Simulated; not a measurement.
# AlH3 (singlet): SPW92, PBE, r2SCAN over a scan of the distance Al1–H3, aug-cc-pVDZ, part 2 of 3

Gaussian basis; aug-cc-pVDZ, all electrons in the functionals.

## (13) PBE, 1.280 Å

in.yaml

```yaml
crystal:
  periodic: [false, false, false]
  atoms:
    - {symbol: Al, position_ang: [-0.005221, 0.008848, -0.000018]}
    - {symbol: H, position_ang: [1.580555, 0.023899, -0.000101]}
    - {symbol: H, position_ang: [-0.655713, 1.111235, -0.002270]}
    - {symbol: H, position_ang: [-0.785074, -1.371997, 0.002855]}
basis:
  gaussian: {orbitals: aug-cc-pVDZ}
hamiltonian: {xc: {name: PBE}}
output: {orbitals: {seedname: orbitals}}
```

Command:

```
dft run in.yaml --threads 1 --pin off --events-out ev --progress --plain --max-ram 4096MiB --backend cpu
```

The log of the run, shortened:

```text
Functional definition: PBE
  name "PBE"
  cite "Perdew, Burke & Ernzerhof, Phys. Rev. Lett. 77, 3865 (1996) doi:10.1103/PhysRevLett.77.3865"
  parent pbe
[...]
526 factors; their error is unknown
[...]
mean field -6639.59939208 eV, -244.0007771768 hartree, gradient 7.9e-5 eV, S^2 0.000000; 0 other end points of the search recorded, 0 dependent functions left out
reference -6639.59943688 eV, -244.0007788233 hartree; 8, 8 occupied and 46, 46 virtual orbitals, 526 factors
Total energy: -6639.59943688 eV, -244.0007788233 hartree
```

It took 0.61 s on 1 thread of AMD EPYC 7R13, shared host.

## (14) PBE, 1.437 Å

in.yaml

```yaml
crystal:
  periodic: [false, false, false]
  atoms:
    - {symbol: Al, position_ang: [-0.002541, 0.004306, -0.000009]}
    - {symbol: H, position_ang: [1.583235, 0.019357, -0.000092]}
    - {symbol: H, position_ang: [-0.732820, 1.241907, -0.002537]}
    - {symbol: H, position_ang: [-0.782395, -1.376538, 0.002864]}
basis:
  gaussian: {orbitals: aug-cc-pVDZ}
hamiltonian: {xc: {name: PBE}}
output: {orbitals: {seedname: orbitals}}
```

Launched as before.

The log of the run, shortened:

```text
Functional definition: PBE
  name "PBE"
  cite "Perdew, Burke & Ernzerhof, Phys. Rev. Lett. 77, 3865 (1996) doi:10.1103/PhysRevLett.77.3865"
  parent pbe
[...]
526 factors; their error is unknown
[...]
mean field -6640.40452927 eV, -244.0303654228 hartree, gradient 1.8e-5 eV, S^2 0.000000; 0 other end points of the search recorded, 0 dependent functions left out
reference -6640.40457361 eV, -244.0303670524 hartree; 8, 8 occupied and 46, 46 virtual orbitals, 526 factors
Total energy: -6640.40457361 eV, -244.0303670524 hartree
```

Wall time 0.52 s (1 thread of AMD EPYC 7R13, shared host).

## (15) PBE, 1.586 Å

in.yaml

```yaml
crystal:
  periodic: [false, false, false]
  atoms:
    - {symbol: Al, position_ang: [0.000000, 0.000000, 0.000000]}
    - {symbol: H, position_ang: [1.585776, 0.015051, -0.000083]}
    - {symbol: H, position_ang: [-0.805923, 1.365794, -0.002790]}
    - {symbol: H, position_ang: [-0.779853, -1.380845, 0.002873]}
basis:
  gaussian: {orbitals: aug-cc-pVDZ}
hamiltonian: {xc: {name: PBE}}
output: {orbitals: {seedname: orbitals}}
```

Same command.

The log of the run, shortened:

```text
Functional definition: PBE
  name "PBE"
  cite "Perdew, Burke & Ernzerhof, Phys. Rev. Lett. 77, 3865 (1996) doi:10.1103/PhysRevLett.77.3865"
  parent pbe
[...]
526 factors; their error is unknown
[...]
mean field -6640.61926079 eV, -244.0382566605 hartree, gradient 2.0e-5 eV, S^2 0.000000; 0 other end points of the search recorded, 0 dependent functions left out
reference -6640.61930450 eV, -244.0382582670 hartree; 8, 8 occupied and 46, 46 virtual orbitals, 526 factors
Total energy: -6640.61930450 eV, -244.0382582670 hartree
```

Wall time 0.48 s (1 thread of AMD EPYC 7R13, shared host).

## (16) PBE, 1.725 Å

in.yaml

```yaml
crystal:
  periodic: [false, false, false]
  atoms:
    - {symbol: Al, position_ang: [0.002376, -0.004026, 0.000008]}
    - {symbol: H, position_ang: [1.588151, 0.011026, -0.000075]}
    - {symbol: H, position_ang: [-0.874265, 1.481611, -0.003027]}
    - {symbol: H, position_ang: [-0.777477, -1.384871, 0.002881]}
basis:
  gaussian: {orbitals: aug-cc-pVDZ}
hamiltonian: {xc: {name: PBE}}
output: {orbitals: {seedname: orbitals}}
```

Same command.

The log of the run, shortened:

```text
Functional definition: PBE
  name "PBE"
  cite "Perdew, Burke & Ernzerhof, Phys. Rev. Lett. 77, 3865 (1996) doi:10.1103/PhysRevLett.77.3865"
  parent pbe
[...]
526 factors; their error is unknown
[...]
mean field -6640.54475463 eV, -244.0355186098 hartree, gradient 3.1e-5 eV, S^2 0.000000; 0 other end points of the search recorded, 0 dependent functions left out
reference -6640.54479998 eV, -244.0355202763 hartree; 8, 8 occupied and 46, 46 virtual orbitals, 526 factors
Total energy: -6640.54479998 eV, -244.0355202763 hartree
```

Wall time 0.61 s (1 thread of AMD EPYC 7R13, shared host).

From 1.586 Å: +1.7 kcal/mol.

## (17) PBE, 1.891 Å

in.yaml

```yaml
crystal:
  periodic: [false, false, false]
  atoms:
    - {symbol: Al, position_ang: [0.005209, -0.008828, 0.000018]}
    - {symbol: H, position_ang: [1.590985, 0.006223, -0.000065]}
    - {symbol: H, position_ang: [-0.955791, 1.619775, -0.003309]}
    - {symbol: H, position_ang: [-0.774643, -1.389673, 0.002891]}
basis:
  gaussian: {orbitals: aug-cc-pVDZ}
hamiltonian: {xc: {name: PBE}}
output: {orbitals: {seedname: orbitals}}
```

Launched as before.

The log of the run, shortened:

```text
Functional definition: PBE
  name "PBE"
  cite "Perdew, Burke & Ernzerhof, Phys. Rev. Lett. 77, 3865 (1996) doi:10.1103/PhysRevLett.77.3865"
  parent pbe
[...]
526 factors; their error is unknown
[...]
mean field -6640.26571020 eV, -244.0252639160 hartree, gradient 6.4e-5 eV, S^2 0.000000; 0 other end points of the search recorded, 0 dependent functions left out
reference -6640.26575828 eV, -244.0252656830 hartree; 8, 8 occupied and 46, 46 virtual orbitals, 526 factors
Total energy: -6640.26575828 eV, -244.0252656830 hartree
```

Wall time 0.52 s (1 thread of AMD EPYC 7R13, shared host).

From 1.586 Å: +8.2 kcal/mol.

## (18) PBE, 2.185 Å

in.yaml

```yaml
crystal:
  periodic: [false, false, false]
  atoms:
    - {symbol: Al, position_ang: [0.010228, -0.017334, 0.000035]}
    - {symbol: H, position_ang: [1.596004, -0.002283, -0.000048]}
    - {symbol: H, position_ang: [-1.100182, 1.864473, -0.003809]}
    - {symbol: H, position_ang: [-0.769625, -1.398179, 0.002908]}
basis:
  gaussian: {orbitals: aug-cc-pVDZ}
hamiltonian: {xc: {name: PBE}}
output: {orbitals: {seedname: orbitals}}
```

Launched as before.

The log of the run, shortened:

```text
Functional definition: PBE
  name "PBE"
  cite "Perdew, Burke & Ernzerhof, Phys. Rev. Lett. 77, 3865 (1996) doi:10.1103/PhysRevLett.77.3865"
  parent pbe
[...]
526 factors; their error is unknown
[...]
mean field -6639.56493135 eV, -243.9995107684 hartree, gradient 8.9e-5 eV, S^2 0.000000; 0 other end points of the search recorded, 0 dependent functions left out
reference -6639.56498130 eV, -243.9995126040 hartree; 8, 8 occupied and 46, 46 virtual orbitals, 526 factors
Total energy: -6639.56498130 eV, -243.9995126040 hartree
```

Wall time 0.58 s (1 thread of AMD EPYC 7R13, shared host).

From 1.586 Å: +24.3 kcal/mol.

## (19) PBE, 2.544 Å

in.yaml

```yaml
crystal:
  periodic: [false, false, false]
  atoms:
    - {symbol: Al, position_ang: [0.016357, -0.027720, 0.000057]}
    - {symbol: H, position_ang: [1.602133, -0.012669, -0.000026]}
    - {symbol: H, position_ang: [-1.276496, 2.163272, -0.004419]}
    - {symbol: H, position_ang: [-0.763496, -1.408565, 0.002930]}
basis:
  gaussian: {orbitals: aug-cc-pVDZ}
magnetization: {spin_polarized: true, initial_magnetization: 0}
hamiltonian: {xc: {name: PBE}}
output: {orbitals: {seedname: orbitals}}
```

Launched as before.

The log of the run, shortened:

```text
Functional definition: PBE
  name "PBE"
  cite "Perdew, Burke & Ernzerhof, Phys. Rev. Lett. 77, 3865 (1996) doi:10.1103/PhysRevLett.77.3865"
  parent pbe
[...]
526 factors; their error is unknown
[...]
mean field -6638.67816563 eV, -243.9669227293 hartree, gradient 3.9e-5 eV, S^2 0.000000; 1 other end points of the search recorded, 0 dependent functions left out
reference -6638.67821512 eV, -243.9669245481 hartree; 8, 8 occupied and 46, 46 virtual orbitals, 526 factors
Total energy: -6638.67821512 eV, -243.9669245481 hartree
```

It took 1.1 s on 1 thread of AMD EPYC 7R13, shared host.

From the report: ⟨S²⟩ of the determinant 0.000 (pure singlet: 0.00).

From 1.586 Å: +44.8 kcal/mol.

## (20) PBE, 2.889 Å

in.yaml

```yaml
crystal:
  periodic: [false, false, false]
  atoms:
    - {symbol: Al, position_ang: [0.022247, -0.037701, 0.000077]}
    - {symbol: H, position_ang: [1.608023, -0.022650, -0.000006]}
    - {symbol: H, position_ang: [-1.445935, 2.450418, -0.005006]}
    - {symbol: H, position_ang: [-0.757606, -1.418546, 0.002950]}
basis:
  gaussian: {orbitals: aug-cc-pVDZ}
magnetization: {spin_polarized: true, initial_magnetization: 0}
hamiltonian: {xc: {name: PBE}}
output: {orbitals: {seedname: orbitals}}
```

The command is unchanged.

The log of the run, shortened:

```text
Functional definition: PBE
  name "PBE"
  cite "Perdew, Burke & Ernzerhof, Phys. Rev. Lett. 77, 3865 (1996) doi:10.1103/PhysRevLett.77.3865"
  parent pbe
[...]
526 factors; their error is unknown
[...]
mean field -6637.94448176 eV, -243.9399603444 hartree, gradient 2.8e-6 eV, S^2 0.000000; 1 other end points of the search recorded, 0 dependent functions left out
reference -6637.94453113 eV, -243.9399621585 hartree; 8, 8 occupied and 46, 46 virtual orbitals, 526 factors
Total energy: -6637.94453113 eV, -243.9399621585 hartree
```

Wall time 1.9 s (1 thread of AMD EPYC 7R13, shared host).

From the report: ⟨S²⟩ of the determinant 0.000 (pure singlet: 0.00).

From 1.586 Å: +61.7 kcal/mol.

## (21) PBE, 3.548 Å

in.yaml

```yaml
crystal:
  periodic: [false, false, false]
  atoms:
    - {symbol: Al, position_ang: [0.033497, -0.056767, 0.000116]}
    - {symbol: H, position_ang: [1.619273, -0.041715, 0.000033]}
    - {symbol: H, position_ang: [-1.769586, 2.998910, -0.006126]}
    - {symbol: H, position_ang: [-0.746356, -1.437612, 0.002989]}
basis:
  gaussian: {orbitals: aug-cc-pVDZ}
magnetization: {spin_polarized: true, initial_magnetization: 0}
hamiltonian: {xc: {name: PBE}}
output: {orbitals: {seedname: orbitals}}
```

The command is unchanged.

The log of the run, shortened:

```text
Functional definition: PBE
  name "PBE"
  cite "Perdew, Burke & Ernzerhof, Phys. Rev. Lett. 77, 3865 (1996) doi:10.1103/PhysRevLett.77.3865"
  parent pbe
[...]
526 factors; their error is unknown
[...]
mean field -6637.27064046 eV, -243.9151971334 hartree, gradient 2.3e-5 eV, S^2 0.771693; 4 other end points of the search recorded, 0 dependent functions left out
reference -6637.27070635 eV, -243.9151995546 hartree; 8, 8 occupied and 46, 46 virtual orbitals, 526 factors
Total energy: -6637.27070635 eV, -243.9151995546 hartree
```

It took 3.2 s on 1 thread of AMD EPYC 7R13, shared host.

From the report: ⟨S²⟩ of the determinant 0.772 (pure singlet: 0.00). The determinant is far from a pure spin state, so its energy mixes those of several spin states (harmless only where they are near-degenerate, as at dissociation).

From 1.586 Å: +77.2 kcal/mol.

## (22) PBE, 4.234 Å

in.yaml

```yaml
crystal:
  periodic: [false, false, false]
  atoms:
    - {symbol: Al, position_ang: [0.045208, -0.076613, 0.000157]}
    - {symbol: H, position_ang: [1.630984, -0.061562, 0.000074]}
    - {symbol: H, position_ang: [-2.106498, 3.569873, -0.007292]}
    - {symbol: H, position_ang: [-0.734645, -1.457458, 0.003030]}
basis:
  gaussian: {orbitals: aug-cc-pVDZ}
magnetization: {spin_polarized: true, initial_magnetization: 0}
hamiltonian: {xc: {name: PBE}}
output: {orbitals: {seedname: orbitals}}
```

The command is unchanged.

The log of the run, shortened:

```text
Functional definition: PBE
  name "PBE"
  cite "Perdew, Burke & Ernzerhof, Phys. Rev. Lett. 77, 3865 (1996) doi:10.1103/PhysRevLett.77.3865"
  parent pbe
[...]
526 factors; their error is unknown
[...]
mean field -6637.12609966 eV, -243.9098853567 hartree, gradient 6.3e-5 eV, S^2 0.973857; 3 other end points of the search recorded, 0 dependent functions left out
reference -6637.12618086 eV, -243.9098883408 hartree; 8, 8 occupied and 46, 46 virtual orbitals, 526 factors
Total energy: -6637.12618086 eV, -243.9098883408 hartree
```

It took 2.5 s on 1 thread of AMD EPYC 7R13, shared host.

From the report: ⟨S²⟩ of the determinant 0.974 (pure singlet: 0.00). The determinant is far from a pure spin state, so its energy mixes those of several spin states (harmless only where they are near-degenerate, as at dissociation).

From 1.586 Å: +80.6 kcal/mol.

## (23) PBE, 5.462 Å

in.yaml

```yaml
crystal:
  periodic: [false, false, false]
  atoms:
    - {symbol: Al, position_ang: [0.066171, -0.112140, 0.000229]}
    - {symbol: H, position_ang: [1.651947, -0.097089, 0.000146]}
    - {symbol: H, position_ang: [-2.709601, 4.591948, -0.009380]}
    - {symbol: H, position_ang: [-0.713682, -1.492985, 0.003102]}
basis:
  gaussian: {orbitals: aug-cc-pVDZ}
magnetization: {spin_polarized: true, initial_magnetization: 0}
hamiltonian: {xc: {name: PBE}}
output: {orbitals: {seedname: orbitals}}
```

Launched as before.

The log of the run, shortened:

```text
Functional definition: PBE
  name "PBE"
  cite "Perdew, Burke & Ernzerhof, Phys. Rev. Lett. 77, 3865 (1996) doi:10.1103/PhysRevLett.77.3865"
  parent pbe
[...]
526 factors; their error is unknown
[...]
mean field -6637.10015993 eV, -243.9089320893 hartree, gradient 2.6e-5 eV, S^2 1.000299; 3 other end points of the search recorded, 0 dependent functions left out
reference -6637.10025106 eV, -243.9089354382 hartree; 8, 8 occupied and 46, 46 virtual orbitals, 526 factors
Total energy: -6637.10025106 eV, -243.9089354382 hartree
```

It took 3.5 s on 1 thread of AMD EPYC 7R13, shared host.

From the report: ⟨S²⟩ of the determinant 1.000 (pure singlet: 0.00). The determinant is far from a pure spin state, so its energy mixes those of several spin states (harmless only where they are near-degenerate, as at dissociation).

From 1.586 Å: +81.2 kcal/mol.

## (24) r2SCAN, 1.280 Å

in.yaml

```yaml
crystal:
  periodic: [false, false, false]
  atoms:
    - {symbol: Al, position_ang: [-0.005221, 0.008848, -0.000018]}
    - {symbol: H, position_ang: [1.580555, 0.023899, -0.000101]}
    - {symbol: H, position_ang: [-0.655713, 1.111235, -0.002270]}
    - {symbol: H, position_ang: [-0.785074, -1.371997, 0.002855]}
basis:
  gaussian: {orbitals: aug-cc-pVDZ}
hamiltonian: {xc: {name: r2SCAN}}
```

Launched as before.

The log of the run, shortened:

```text
Functional definition: r2SCAN
  name "r2SCAN"
  cite "Furness, Kaplan, Ning, Perdew & Sun, J. Phys. Chem. Lett. 11, 8208 (2020) doi:10.1021/acs.jpclett.0c02405"
  cite "Furness, Kaplan, Ning, Perdew & Sun, J. Phys. Chem. Lett. 11, 9248 (2020) doi:10.1021/acs.jpclett.0c03077"
  parent r2scan
[...]
526 factors; their error is unknown
[...]
mean field -6642.85112113 eV, -244.1202760154 hartree, gradient 4.9e-5 eV, S^2 0.000000; 0 other end points of the search recorded, 0 dependent functions left out
reference -6642.85113523 eV, -244.1202765336 hartree; 8, 8 occupied and 46, 46 virtual orbitals, 526 factors
Total energy: -6642.85113523 eV, -244.1202765336 hartree
```

Wall time 1 s (1 thread of AMD EPYC 7R13, shared host).

## (25) r2SCAN, 1.437 Å

in.yaml

```yaml
crystal:
  periodic: [false, false, false]
  atoms:
    - {symbol: Al, position_ang: [-0.002541, 0.004306, -0.000009]}
    - {symbol: H, position_ang: [1.583235, 0.019357, -0.000092]}
    - {symbol: H, position_ang: [-0.732820, 1.241907, -0.002537]}
    - {symbol: H, position_ang: [-0.782395, -1.376538, 0.002864]}
basis:
  gaussian: {orbitals: aug-cc-pVDZ}
hamiltonian: {xc: {name: r2SCAN}}
```

Launched as before.

The log of the run, shortened:

```text
Functional definition: r2SCAN
  name "r2SCAN"
  cite "Furness, Kaplan, Ning, Perdew & Sun, J. Phys. Chem. Lett. 11, 8208 (2020) doi:10.1021/acs.jpclett.0c02405"
  cite "Furness, Kaplan, Ning, Perdew & Sun, J. Phys. Chem. Lett. 11, 9248 (2020) doi:10.1021/acs.jpclett.0c03077"
  parent r2scan
[...]
526 factors; their error is unknown
[...]
mean field -6643.64001364 eV, -244.1492672803 hartree, gradient 4.5e-5 eV, S^2 0.000000; 0 other end points of the search recorded, 0 dependent functions left out
reference -6643.64002774 eV, -244.1492677985 hartree; 8, 8 occupied and 46, 46 virtual orbitals, 526 factors
Total energy: -6643.64002774 eV, -244.1492677985 hartree
```

Run time: 1.2 s. Hardware: 1 thread of AMD EPYC 7R13, shared host.

[end of part 2 of 3]
